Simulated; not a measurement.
Results of r²SCAN (PAW) for rock-salt BaO.

Run with plane-wave cutoff 560 eV, 10×10×10 k mesh, Fermi–Dirac smearing 0.01 eV, scalar-relativistic PAW data made under PBE.

Equation-of-state points:

```tsv
V (Å³/atom)	E − E_lowest (meV/atom)	P (GPa)
20.022	20.33	5.40
20.447	8.69	3.39
20.873	2.09	1.60
21.299	0.00	0.00
21.725	1.94	-1.43
22.151	7.49	-2.72
22.577	16.28	-3.87
```

Question: Estimate the bulk modulus from the pressures at 20.873 and 21.725 Å³/atom, and compare it with a fit to all energies.

Answer: B = −V dP/dV. Between V = 20.873 and 21.725 Å³/atom, dP/dV = (-1.43 − (1.60))/(21.725 − 20.873) = -3.56 GPa per Å³/atom; at the midpoint 21.299 Å³/atom this gives B ≈ 75.7 GPa. The third-order Birch–Murnaghan fit gives V0 = 21.300 Å³/atom, B0 = 75.8 GPa, B′ = 4.5, which lies within 1 % of that estimate.

Measured, for comparison: bulk modulus 74.1 GPa, equilibrium volume per atom 21.25 Å³/atom (300 K, no zero-point or thermal correction; as tabulated in Santana et al. (2016), arXiv:1608.06321). Computed (rounded) less measured: bulk modulus +2 %, equilibrium volume per atom +0.2 %. A static lattice is as a rule a little smaller and stiffer than an uncorrected measurement, which narrows the difference in the bulk modulus and would widen misses of the other sign.

Spin–orbit coupling is not included.

Static lattice: no zero-point or thermal effects.

The program is a quantum-chemistry and plane-wave code.
